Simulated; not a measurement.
# AlBeH₂ (doublet): correlated methods under varied settings at distance Al1–H3 = 1.603 Å

Aim: run AlBeH₂ (doublet) at one geometry under a spread of methods and options, and see what each costs and gives.

Program: an electronic-structure code, Gaussian basis. Level of theory: the settings change from run to run. These are calculated values, not measurements.

19 further runs of the same task are left out: 14 that didn't finish, 5 set aside as unsound or not needed. Runs told in other sessions of the task aren't counted.

**1. The geometry**

The geometry derives from a PBE0/def2-TZVP stationary point (not a proven minimum). One bond is set to the value named and the two fragments are kept rigid.

4 atoms, charge 0, spin multiplicity 2.

Atoms are counted from 1 here; the program's logs count them from 0.

Bond lengths: Al1–H3 1.603 Å, Be2–H4 1.345 Å.

Coordinates:

```xyz
4

Al    0.00000   -0.08724    0.61249
Be    0.00000    0.14552   -1.69473
H     0.00000    0.99819    1.79208
H     0.00000    0.03601   -3.03501
```

**2. BCCD on UHF/6-31G**

in.yaml

```yaml
crystal:
  periodic: [false, false, false]
  atoms:
    - {symbol: Al, position_ang: [0.000000, -0.087238, 0.612491]}
    - {symbol: Be, position_ang: [0.000000, 0.145516, -1.694725]}
    - {symbol: H, position_ang: [0.000000, 0.998189, 1.792085]}
    - {symbol: H, position_ang: [0.000000, 0.036007, -3.035011]}
basis:
  gaussian: {orbitals: 6-31G}
magnetization: {spin_polarized: true, initial_magnetization: 1}
correlation: {method: bccd, electrons: all, diis_vectors: 2}
```

Run with:

```
> dft run in.yaml --threads 1 --pin off --events-out ev --progress --plain --max-ram 2393MiB
```

The log of the run (excerpt; [...] marks lines left out):

```text
Functional definition: HF
  name "HF"
  cite "Fock, Z. Phys. 61, 126 (1930) doi:10.1007/BF01340294"
  parent pbe
[...]
327 factors; integrals over basis functions are off by at most 2.0e-4 eV
[...]
mean field -7010.12596420 eV, -257.6173775502 hartree, gradient 4.0e-6 eV, S^2 0.764268; 9 other end points of the search recorded, 0 dependent functions left out
determinant -7010.12596420 eV, -257.6173775502 hartree, with singles and doubles -7012.10508631 eV, -257.6901089462 hartree
determinant -7009.33393689 eV, -257.5882710835 hartree, with singles and doubles -7011.45793317 eV, -257.6663265070 hartree
determinant -7006.78614809 eV, -257.4946415719 hartree, with singles and doubles -7009.14327091 eV, -257.5812642378 hartree
determinant -7006.74941192 eV, -257.4932915425 hartree, with singles and doubles -7008.87369741 eV, -257.5713575946 hartree
determinant -7006.72391556 eV, -257.4923545687 hartree, with singles and doubles -7009.06599215 eV, -257.5784242959 hartree
reference -7010.12596420 eV, -257.6173775502 hartree; 10, 9 occupied and 16, 17 virtual orbitals, 327 factors
second order -1.40233835 eV of doubles, -0.00000000 eV of singles
cycle   1  -1.97898873 eV  change    1.3e-4 eV  update   3.6e-3
[...]
cycle   9  -1.97766719 eV  change   -7.3e-6 eV  update   1.2e-5
Total energy: -7012.10363139 eV, -257.6900554789 hartree
```

It took 1.5 s on 1 thread of Intel Xeon at 2.60GHz, shared host.

From the report: ⟨S²⟩ of the determinant 0.764 (pure doublet: 0.75); correlation -1.9777 eV; largest double amplitude 0.04.

**3. HF (ROHF)/cc-pVDZ**

Changes to in.yaml since step 2:

```diff
@@ -8,4 +8,6 @@
 basis:
-  gaussian: {orbitals: 6-31G}
-magnetization: {spin_polarized: true, initial_magnetization: 1}
-correlation: {method: bccd, electrons: all, diis_vectors: 2}
+  gaussian: {orbitals: cc-pVDZ}
+magnetization: {spin_polarized: false, initial_magnetization: 1}
+hamiltonian: {xc: hf}
+scf: {lower_state_search: light}
+output: {orbitals: {seedname: orbitals}}
```

Same command.

The log of the run:

```text
Functional definition: HF
  name "HF"
  cite "Fock, Z. Phys. 61, 126 (1930) doi:10.1007/BF01340294"
  parent pbe
  exchange = exact_x
  correlation = 0
398 factors; integrals over basis functions are off by at most 1.1e-3 eV
mean field evaluation 1: about -7009.8876 eV, gradient 9.6e0 eV
mean field evaluation 2: about -7009.9435 eV, gradient 9.7e0 eV
mean field evaluation 4: about -7010.9661 eV, gradient 7.1e-1 eV
mean field evaluation 8: about -7010.9880 eV, gradient 1.5e-1 eV
mean field evaluation 16: about -7010.9891 eV, gradient 1.2e-5 eV
mean field evaluation 32: about -7010.2045 eV, gradient 4.4e-1 eV
mean field evaluation 64: about -7010.9875 eV, gradient 1.7e-1 eV
mean field -7010.98914147 eV, -257.6490987299 hartree, gradient 1.2e-5 eV, S^2 0.750000; 3 other end points of the search recorded, 0 dependent functions left out
reference -7010.98914147 eV, -257.6490987299 hartree; 10, 9 occupied and 32, 33 virtual orbitals, 398 factors
Total energy: -7010.98914147 eV, -257.6490987299 hartree
```

Run time: 0.42 s. Hardware: 1 thread of Intel Xeon at 2.60GHz, shared host.

**4. MRCISD+Q(relaxed)(5,7)/6-31G**

Changes to in.yaml since step 3:

```diff
@@ -8,6 +8,4 @@
 basis:
-  gaussian: {orbitals: cc-pVDZ}
+  gaussian: {orbitals: 6-31G}
 magnetization: {spin_polarized: false, initial_magnetization: 1}
-hamiltonian: {xc: hf}
-scf: {lower_state_search: light}
-output: {orbitals: {seedname: orbitals}}
+correlation: {method: fic_mrcisd_q_relaxed, electrons: outside_noble_gas, active_space: {window: {electrons: 5, orbitals: 7}}}
```

Launched as before.

The log of the run (excerpt; [...] marks lines left out):

```text
Functional definition: HF
  name "HF"
  cite "Fock, Z. Phys. 61, 126 (1930) doi:10.1007/BF01340294"
  parent pbe
[...]
327 factors; integrals over basis functions are off by at most 2.0e-4 eV
[...]
mean field -7010.08378183 eV, -257.6158273769 hartree, gradient 1.6e-6 eV, S^2 0.750000; 6 other end points of the search recorded, 0 dependent functions left out
reference -7010.08378183 eV, -257.6158273769 hartree; 10, 9 occupied and 16, 17 virtual orbitals, 327 factors
state -7011.04826109 eV, -257.6512713358 hartree
contracted CI cycle   1: correlation 0.00000000 eV, 0.0000000000 hartree, residual 6.02e0 eV
contracted CI cycle   2: correlation -0.91267400 eV, -0.0335401507 hartree, residual 1.30e0 eV
contracted CI cycle   3: correlation -0.95682633 eV, -0.0351627192 hartree, residual 6.09e-1 eV
contracted CI cycle   4: correlation -0.96511207 eV, -0.0354672143 hartree, residual 2.52e-1 eV
[...]
contracted CI cycle   6: correlation -1.30319947 eV, -0.0478916973 hartree, residual 4.63e-2 eV
contracted CI cycle   7: correlation -1.30326043 eV, -0.0478939375 hartree, residual 2.06e-2 eV
contracted CI cycle   8: correlation -1.30327217 eV, -0.0478943689 hartree, residual 7.90e-3 eV
contracted CI cycle   9: correlation -1.30327396 eV, -0.0478944345 hartree, residual 3.05e-3 eV
contracted CI cycle  10: correlation -1.30327424 eV, -0.0478944450 hartree, residual 1.27e-3 eV
state -7010.69544566 eV, -257.6383056079 hartree; corrected -7012.05425618 eV, -257.6882409734 hartree
state -7010.69544566 eV, -257.6383056079 hartree; corrected -7012.05425618 eV, -257.6882409734 hartree
the orbitals are reached from a further start. From the first start the search ends at -7011.04825408 eV, -257.6512710781 hartree
WARN: the results are in doubt because another end's mean lies 0.353 eV lower, and its corrected mean 0.006 eV higher
Total energy: -7012.05425618 eV, -257.6882409734 hartree
In doubt: another end's mean lies 0.353 eV lower, and its corrected mean 0.006 eV higher
```

Run time: 4.5 s. Hardware: 1 thread of Intel Xeon at 2.60GHz, shared host.

From the report: 365 determinants; active occupations 1.99, 1.95, 0.99, 0.02, 0.02, 0.01, 0.01. The program marks this result as in doubt; its last lines say why.

**5. CCSDT(Q)/B on ROHF/6-31G**

Changes to in.yaml since step 4:

```diff
@@ -8,4 +8,5 @@
 basis:
-  gaussian: {orbitals: 6-31G}
+  gaussian: {orbitals: 6-31G, point_charges: [{charge: 1.00, position_ang: [4.396, -0.557, 0.053]}]}
 magnetization: {spin_polarized: false, initial_magnetization: 1}
-correlation: {method: fic_mrcisd_q_relaxed, electrons: outside_noble_gas, active_space: {window: {electrons: 5, orbitals: 7}}}
+hamiltonian: {pseudopotentials: {relativity: scalar}}
+correlation: {method: ccsdt_q_b, electrons: all}
```

Same command.

The log of the run (excerpt; [...] marks lines left out):

```text
Functional definition: HF
  name "HF"
  cite "Fock, Z. Phys. 61, 126 (1930) doi:10.1007/BF01340294"
  parent pbe
[...]
542 factors; integrals over basis functions are off by at most 2.6e-7 eV
[...]
mean field -7020.82733420 eV, -258.0106456442 hartree, gradient 2.0e-6 eV, S^2 0.750000; 5 other end points of the search recorded, 0 dependent functions left out
[...]
determinant -7020.82733420 eV, -258.0106456442 hartree, with singles and doubles -7022.86012293 eV, -258.0853492522 hartree
determinant -7020.29368231 eV, -257.9910342988 hartree, with singles and doubles -7022.47247288 eV, -258.0711033756 hartree
determinant -7020.82733420 eV, -258.0106456442 hartree, with singles and doubles -7022.86033799 eV, -258.0853571554 hartree
determinant -7020.29368231 eV, -257.9910342988 hartree, with singles and doubles -7022.47131186 eV, -258.0710607090 hartree
reference -7020.82733420 eV, -258.0106456442 hartree; 10, 9 occupied and 16, 17 virtual orbitals, 542 factors
second order -1.42535744 eV of doubles, -0.01676695 eV of singles
cycle   1  -1.80835662 eV  change   -3.7e-1 eV  update   6.5e-2
[...]
cycle  20  -2.08793335 eV  change    1.3e-6 eV  update   2.4e-6
perturbative correction -0.00142209 eV, -0.0000522608 hartree
Total energy: -7022.91668964 eV, -258.0874280402 hartree
Relativity: scalar
```

Wall time 23 s (1 thread of Intel Xeon at 2.60GHz, shared host); peak memory 0.41 GiB.

From the report: correlation -2.0894 eV; T1 0.019; largest double amplitude 0.04.

**6. CCSDT(Q)/B on ROHF/cc-pVDZ**

in.yaml

```yaml
crystal:
  periodic: [false, false, false]
  atoms:
    - {symbol: Al, position_ang: [0.000000, -0.087238, 0.612491]}
    - {symbol: Be, position_ang: [0.000000, 0.145516, -1.694725]}
    - {symbol: H, position_ang: [0.000000, 0.998189, 1.792085]}
    - {symbol: H, position_ang: [0.000000, 0.036007, -3.035011]}
basis:
  gaussian: {orbitals: cc-pVDZ}
magnetization: {spin_polarized: false, initial_magnetization: 1}
correlation: {method: ccsdt_q_b, electrons: valence, diis_vectors: 1}
scf: {lower_state_search: full}
```

Same command.

The log of the run (excerpt; [...] marks lines left out):

```text
Functional definition: HF
  name "HF"
  cite "Fock, Z. Phys. 61, 126 (1930) doi:10.1007/BF01340294"
  parent pbe
[...]
760 factors; integrals over basis functions are off by at most 2.1e-7 eV
[...]
mean field -7010.98918221 eV, -257.6491002271 hartree, gradient 2.4e-6 eV, S^2 0.750000; 10 other end points of the search recorded, 0 dependent functions left out
[...]
determinant -7010.98918221 eV, -257.6491002271 hartree, with singles and doubles -7014.25231733 eV, -257.7690182309 hartree
determinant -7010.16911235 eV, -257.6189632154 hartree, with singles and doubles -7013.56888043 eV, -257.7439023879 hartree
determinant -7007.87205685 eV, -257.5345479830 hartree, with singles and doubles -7011.50064560 eV, -257.6678961601 hartree
5 core orbitals not correlated, not the lowest: weight in the atoms' cores, before any rotation towards them, 1.000 or more for the frozen orbitals, at most 0.000 for the correlated occupied ones
reference -7010.98918221 eV, -257.6491002271 hartree; 5, 4 occupied and 32, 33 virtual orbitals, 760 factors
second order -2.38753594 eV of doubles, -0.03395408 eV of singles
cycle   1  -2.98981826 eV  change   -5.7e-1 eV  update   7.4e-2
[...]
cycle  41  -3.35528794 eV  change   -1.8e-7 eV  update   4.9e-7
perturbative correction -0.00239214 eV, -0.0000879094 hartree
Total energy: -7014.34686229 eV, -257.7724926941 hartree
```

Run time: 18 s. Hardware: 1 thread of Intel Xeon at 2.60GHz, shared host; peak memory 0.27 GiB.

From the report: correlation -3.3577 eV; T1 0.032; largest double amplitude 0.05.

**7. All runs side by side**

Where basis and cores are those of an earlier FCI/6-31G run (-7012.0456 eV), and the records show the same count of frozen orbitals and kind of state, the miss against it is given; a blank cell means that this couldn't be shown. † marks a result that the program doubts.

```csv
level,correlated,functions,energy (eV),from FCI (meV),time
BCCD on UHF/6-31G,all,26,-7012.1036,,1.5 s
HF (ROHF)/cc-pVDZ,,42,-7010.9891,,0.42 s
"MRCISD+Q(relaxed)(5,7)/6-31G †",outside noble gas,26,-7012.0543,-8.7,4.5 s
"CCSDT(Q)/B on ROHF/6-31G (beside a point charge, relativity set)",all,26,-7022.9167,,23 s
CCSDT(Q)/B on ROHF/cc-pVDZ,valence,42,-7014.3469,,18 s
```

**8. What came out**

| quantity | value |
| --- | --- |
| runs | 5 |
| quickest | HF (ROHF)/cc-pVDZ, 0.42 s |
| slowest | CCSDT(Q)/B on ROHF/6-31G (beside a point charge, relativity set), 23 s |

What this shows: Total energies in different bases, with other cores or another treatment of relativity can't be set against each other. CCSDT(Q)/B on ROHF/6-31G (beside a point charge, relativity set) took 55 times as long as HF (ROHF)/cc-pVDZ; the jobs differ in more than the method.
